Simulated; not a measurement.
**The cluster Si₄− (doublet): Born-Oppenheimer dynamics**

Aim: follow the cluster Si₄− (doublet) for 15 steps with a Langevin thermostat (500 K) and see how far bonds stretch and how energy moves between motion and potential.

Program: an electronic-structure code, Gaussian basis. Level of theory: revPBE/def2-SVP with D3(BJ) dispersion. These are calculated values, not measurements.

## (1) Structure used throughout

The structure was relaxed beforehand with B3LYP-D4 in a triple-zeta def2 set.

4 atoms, charge -1, spin multiplicity 2.

Atoms are counted from 1 here; the program's logs count them from 0.

Bond lengths: Si1–Si2 2.320 Å, Si1–Si3 2.320 Å, Si2–Si3 2.358 Å, Si2–Si4 2.320 Å, Si3–Si4 2.320 Å. Angles: Si2–Si1–Si3 61.1°, Si1–Si2–Si3 59.5°, Si1–Si2–Si4 118.9°, Si3–Si2–Si4 59.5°, Si1–Si3–Si2 59.5°, Si1–Si3–Si4 118.9°, Si2–Si3–Si4 59.5°, Si2–Si4–Si3 61.1°.

## (2) The run

File in.yaml:

```yaml
crystal:
  periodic: [false, false, false]
  atoms:
    - {symbol: Si, position_ang: [-1.832004, -0.717672, -0.347679]}
    - {symbol: Si, position_ang: [-0.347368, 1.064860, -0.368044]}
    - {symbol: Si, position_ang: [0.347217, -1.064736, 0.368595]}
    - {symbol: Si, position_ang: [1.832164, 0.717549, 0.347137]}
basis:
  gaussian: {orbitals: def2-SVP}
total_charge: -1
magnetization: {spin_polarized: true, initial_magnetization: 1}
hamiltonian: {xc: {name: revPBE}, dispersion: d3bj}
md: {timestep: 2 fs, n_steps: 15, ensemble: nvt_langevin, temperature: 500, initial_velocities: maxwell_boltzmann, friction: 0.01, seed: 574}
scf: {omitted_lower_state_checks: [starts]}
```

Started as:

```console
dft run in.yaml --threads 4 --pin off --events-out ev --progress --plain --max-ram 3916MiB
```

Log:

```text
Functional definition: revPBE
  name "revPBE"
  cite "Zhang & Yang, Phys. Rev. Lett. 80, 890 (1998) doi:10.1103/PhysRevLett.80.890"
  cite "Perdew, Burke & Ernzerhof, Phys. Rev. Lett. 77, 3865 (1996) doi:10.1103/PhysRevLett.77.3865"
  parameter kappa = 1.245
  parameter beta = 0.06672455060314922
  exchange = pbe_x(kappa = kappa, mu = beta*pi^2/3)
  correlation = pbe_c(beta = beta)
these checks for a lower state are left out or cut short: starts
784 factors; their error is unknown
mean field evaluation 1: about -31493.6905 eV, gradient 4.4e0 eV
mean field evaluation 2: about -31493.6802 eV, gradient 4.8e0 eV
mean field evaluation 4: about -31493.8995 eV, gradient 5.8e-1 eV
mean field evaluation 8: about -31493.7900 eV, gradient 2.6e-2 eV
mean field evaluation 16: about -31493.7900 eV, gradient 1.0e-5 eV
mean field -31493.78998669 eV, -1157.3754347533 hartree, gradient 1.0e-5 eV, S^2 0.762347; 0 other end points of the search recorded, 0 dependent functions left out
the calculation of the forces begins
reference -31493.79002493 eV, -1157.3754361587 hartree; 29, 28 occupied and 43, 44 virtual orbitals, 784 factors
md step     0: t =     0.00 fs  T =   375.0 K  F+E_penalty+E_count = -31494.29263897 eV  E_kin = 0.193890 eV  (31 SCF iters)
these checks for a lower state are left out or cut short: starts, cluster_reference, orbital_swaps, neighbouring_geometries, increment
784 factors; their error is unknown
mean field -31493.78278594 eV, -1157.3751701306 hartree, gradient 2.1e-5 eV, S^2 0.762235; 0 other end points of the search recorded, 0 dependent functions left out
the calculation of the forces begins
reference -31493.78282416 eV, -1157.3751715350 hartree; 29, 28 occupied and 43, 44 virtual orbitals, 784 factors
md step     1: t =     2.00 fs  T =   273.4 K  F+E_penalty+E_count = -31494.28554169 eV  E_kin = 0.141341 eV  (36 SCF iters)
these checks for a lower state are left out or cut short: starts, cluster_reference, orbital_swaps, neighbouring_geometries, increment
784 factors; their error is unknown
mean field -31493.77374061 eV, -1157.3748377209 hartree, gradient 2.0e-5 eV, S^2 0.762157; 0 other end points of the search recorded, 0 dependent functions left out
the calculation of the forces begins
reference -31493.77377882 eV, -1157.3748391249 hartree; 29, 28 occupied and 43, 44 virtual orbitals, 784 factors
md step     2: t =     4.00 fs  T =   306.6 K  F+E_penalty+E_count = -31494.27648943 eV  E_kin = 0.158535 eV  (36 SCF iters)
these checks for a lower state are left out or cut short: starts, cluster_reference, orbital_swaps, neighbouring_geometries, increment
784 factors; their error is unknown
mean field evaluation 32: about -31493.8757 eV, gradient 3.4e-3 eV
mean field -31493.76356593 eV, -1157.3744638083 hartree, gradient 2.0e-5 eV, S^2 0.762123; 0 other end points of the search recorded, 0 dependent functions left out
the calculation of the forces begins
reference -31493.76360415 eV, -1157.3744652127 hartree; 29, 28 occupied and 43, 44 virtual orbitals, 784 factors
md step     3: t =     6.00 fs  T =   316.5 K  F+E_penalty+E_count = -31494.26617278 eV  E_kin = 0.163647 eV  (36 SCF iters)
these checks for a lower state are left out or cut short: starts, cluster_reference, orbital_swaps, neighbouring_geometries, increment
784 factors; their error is unknown
mean field -31493.75429938 eV, -1157.3741232688 hartree, gradient 1.7e-5 eV, S^2 0.762133; 0 other end points of the search recorded, 0 dependent functions left out
the calculation of the forces begins
reference -31493.75433762 eV, -1157.3741246742 hartree; 29, 28 occupied and 43, 44 virtual orbitals, 784 factors
md step     4: t =     8.00 fs  T =   303.8 K  F+E_penalty+E_count = -31494.25671300 eV  E_kin = 0.157074 eV  (36 SCF iters)
these checks for a lower state are left out or cut short: starts, cluster_reference, orbital_swaps, neighbouring_geometries, increment
784 factors; their error is unknown
mean field -31493.74667592 eV, -1157.3738431120 hartree, gradient 1.8e-5 eV, S^2 0.762167; 0 other end points of the search recorded, 0 dependent functions left out
the calculation of the forces begins
reference -31493.74671420 eV, -1157.3738445187 hartree; 29, 28 occupied and 43, 44 virtual orbitals, 784 factors
md step     5: t =    10.00 fs  T =   247.2 K  F+E_penalty+E_count = -31494.24891454 eV  E_kin = 0.127814 eV  (36 SCF iters)
these checks for a lower state are left out or cut short: starts, cluster_reference, orbital_swaps, neighbouring_geometries, increment
784 factors; their error is unknown
mean field -31493.73866913 eV, -1157.3735488676 hartree, gradient 1.7e-5 eV, S^2 0.762192; 0 other end points of the search recorded, 0 dependent functions left out
the calculation of the forces begins
reference -31493.73870743 eV, -1157.3735502753 hartree; 29, 28 occupied and 43, 44 virtual orbitals, 784 factors
md step     6: t =    12.00 fs  T =   227.9 K  F+E_penalty+E_count = -31494.24082957 eV  E_kin = 0.117844 eV  (37 SCF iters)
these checks for a lower state are left out or cut short: starts, cluster_reference, orbital_swaps, neighbouring_geometries, increment
784 factors; their error is unknown
mean field evaluation 64: about -31493.7312 eV, gradient 1.6e-5 eV
mean field -31493.73121390 eV, -1157.3732748932 hartree, gradient 1.6e-5 eV, S^2 0.762225; 0 other end points of the search recorded, 0 dependent functions left out
the calculation of the forces begins
reference -31493.73125224 eV, -1157.3732763020 hartree; 29, 28 occupied and 43, 44 virtual orbitals, 784 factors
md step     7: t =    14.00 fs  T =   197.8 K  F+E_penalty+E_count = -31494.23330813 eV  E_kin = 0.102281 eV  (37 SCF iters)
these checks for a lower state are left out or cut short: starts, cluster_reference, orbital_swaps, neighbouring_geometries, increment
784 factors; their error is unknown
mean field -31493.72604633 eV, -1157.3730849884 hartree, gradient 1.6e-5 eV, S^2 0.762293; 0 other end points of the search recorded, 0 dependent functions left out
the calculation of the forces begins
reference -31493.72608470 eV, -1157.3730863985 hartree; 29, 28 occupied and 43, 44 virtual orbitals, 784 factors
md step     8: t =    16.00 fs  T =   294.7 K  F+E_penalty+E_count = -31494.22799795 eV  E_kin = 0.152368 eV  (37 SCF iters)
these checks for a lower state are left out or cut short: starts, cluster_reference, orbital_swaps, neighbouring_geometries, increment
784 factors; their error is unknown
mean field -31493.72212691 eV, -1157.3729409522 hartree, gradient 1.7e-5 eV, S^2 0.762397; 0 other end points of the search recorded, 0 dependent functions left out
the calculation of the forces begins
reference -31493.72216532 eV, -1157.3729423640 hartree; 29, 28 occupied and 43, 44 virtual orbitals, 784 factors
md step     9: t =    18.00 fs  T =   335.9 K  F+E_penalty+E_count = -31494.22380682 eV  E_kin = 0.173672 eV  (37 SCF iters)
these checks for a lower state are left out or cut short: starts, cluster_reference, orbital_swaps, neighbouring_geometries, increment
784 factors; their error is unknown
mean field -31493.72219624 eV, -1157.3729435000 hartree, gradient 1.8e-5 eV, S^2 0.762554; 0 other end points of the search recorded, 0 dependent functions left out
the calculation of the forces begins
reference -31493.72223471 eV, -1157.3729449138 hartree; 29, 28 occupied and 43, 44 virtual orbitals, 784 factors
md step    10: t =    20.00 fs  T =   313.3 K  F+E_penalty+E_count = -31494.22351080 eV  E_kin = 0.161967 eV  (37 SCF iters)
these checks for a lower state are left out or cut short: starts, cluster_reference, orbital_swaps, neighbouring_geometries, increment
784 factors; their error is unknown
mean field -31493.72602263 eV, -1157.3730841174 hartree, gradient 1.9e-5 eV, S^2 0.762729; 0 other end points of the search recorded, 0 dependent functions left out
the calculation of the forces begins
reference -31493.72606115 eV, -1157.3730855332 hartree; 29, 28 occupied and 43, 44 virtual orbitals, 784 factors
md step    11: t =    22.00 fs  T =   282.5 K  F+E_penalty+E_count = -31494.22695643 eV  E_kin = 0.146075 eV  (37 SCF iters)
these checks for a lower state are left out or cut short: starts, cluster_reference, orbital_swaps, neighbouring_geometries, increment
784 factors; their error is unknown
mean field evaluation 96: about -31493.7336 eV, gradient 4.8e-2 eV
mean field -31493.73359363 eV, -1157.3733623467 hartree, gradient 1.9e-5 eV, S^2 0.762908; 0 other end points of the search recorded, 0 dependent functions left out
the calculation of the forces begins
reference -31493.73363220 eV, -1157.3733637641 hartree; 29, 28 occupied and 43, 44 virtual orbitals, 784 factors
md step    12: t =    24.00 fs  T =   318.0 K  F+E_penalty+E_count = -31494.23415771 eV  E_kin = 0.164410 eV  (37 SCF iters)
these checks for a lower state are left out or cut short: starts, cluster_reference, orbital_swaps, neighbouring_geometries, increment
784 factors; their error is unknown
mean field -31493.74589013 eV, -1157.3738142347 hartree, gradient 2.1e-5 eV, S^2 0.763114; 0 other end points of the search recorded, 0 dependent functions left out
the calculation of the forces begins
reference -31493.74592874 eV, -1157.3738156535 hartree; 29, 28 occupied and 43, 44 virtual orbitals, 784 factors
md step    13: t =    26.00 fs  T =   288.1 K  F+E_penalty+E_count = -31494.24612790 eV  E_kin = 0.148962 eV  (36 SCF iters)
these checks for a lower state are left out or cut short: starts, cluster_reference, orbital_swaps, neighbouring_geometries, increment
784 factors; their error is unknown
mean field -31493.75913385 eV, -1157.3743009325 hartree, gradient 2.4e-5 eV, S^2 0.763382; 0 other end points of the search recorded, 0 dependent functions left out
the calculation of the forces begins
reference -31493.75917251 eV, -1157.3743023531 hartree; 29, 28 occupied and 43, 44 virtual orbitals, 784 factors
md step    14: t =    28.00 fs  T =   368.1 K  F+E_penalty+E_count = -31494.25898669 eV  E_kin = 0.190346 eV  (37 SCF iters)
these checks for a lower state are left out or cut short: starts, cluster_reference, orbital_swaps, neighbouring_geometries, increment
784 factors; their error is unknown
mean field -31493.76805911 eV, -1157.3746289296 hartree, gradient 1.2e-5 eV, S^2 0.763656; 0 other end points of the search recorded, 0 dependent functions left out
the calculation of the forces begins
reference -31493.76809781 eV, -1157.3746303519 hartree; 29, 28 occupied and 43, 44 virtual orbitals, 784 factors
these checks for a lower state are left out or cut short: starts
784 factors; their error is unknown
mean field -31493.76805911 eV, -1157.3746289296 hartree, gradient 1.2e-5 eV, S^2 0.763656; 0 other end points of the search recorded, 0 dependent functions left out
the calculation of the forces begins
reference -31493.76809781 eV, -1157.3746303519 hartree; 29, 28 occupied and 43, 44 virtual orbitals, 784 factors
md step    15: t =    30.00 fs  T =   354.3 K  F+E_penalty+E_count = -31494.26755356 eV  E_kin = 0.183167 eV  (18 SCF iters)
Total energy: -31494.26759227 eV, -1157.3929864346 hartree
Atom 0 at    -1.836673    -0.651083    -0.245392 Å, force    -0.296620     0.231282    -0.167018 eV/Å
Atom 1 at    -0.287952     1.164363    -0.402232 Å, force     0.262643    -0.275389     0.183606 eV/Å
Atom 2 at     0.339184    -1.025320     0.318689 Å, force     0.561642     0.106963     0.142294 eV/Å
Atom 3 at     1.980444     0.676123     0.300646 Å, force    -0.527665    -0.062856    -0.158882 eV/Å
Dipole moment:     0.005219    -0.017002    -0.006042 e Å
Checks for a lower state left out: starts
```

It took 19 s on 4 threads of Arm Neoverse V1, shared host.

## (3) Frames and traces

Step by step, with energies from the first frame:

```csv
time (fs),T (K),potential (meV),Si1–Si3 (Å)
0.0,375,0.0,2.320
2.0,273,7.1,2.298
4.0,307,16.1,2.279
6.0,317,26.5,2.261
8.0,304,35.9,2.246
10.0,247,43.7,2.235
12.0,228,51.8,2.225
14.0,198,59.3,2.217
16.0,295,64.6,2.213
18.0,336,68.8,2.211
20.0,313,69.1,2.214
22.0,283,65.7,2.220
24.0,318,58.5,2.229
26.0,288,46.5,2.243
28.0,368,33.7,2.261
30.0,354,25.1,2.279
```

Positions (Å) and forces (eV/Å) at 30.0 fs:

```xyz
4

Si   -1.837   -0.651   -0.245   -0.297    0.231   -0.167
Si   -0.288    1.164   -0.402    0.263   -0.275    0.184
Si    0.339   -1.025    0.319    0.562    0.107    0.142
Si    1.980    0.676    0.301   -0.528   -0.063   -0.159
```

## (4) What came out

```
                         quantity                          value
                           length             15 steps of 2.0 fs
temperature, first and last frame                     375, 354 K
         temperature, second half  mean 319 K, from 283 to 368 K
           swing of the potential                         69 meV
                 range of Si1–Si3               2.211 to 2.320 Å
```

From 375 K at the start the temperature swings between 198 and 375 K: with 4 atoms it has no steady value yet; energy flows between kinetic and potential parts, and any thermostat adds or takes heat. The first value differs from the one set because the log counts other degrees of freedom than the draw of velocities did. Si1–Si3 swings most, by 0.11 Å; no bond breaks. A run of 30 fs gives no averages.
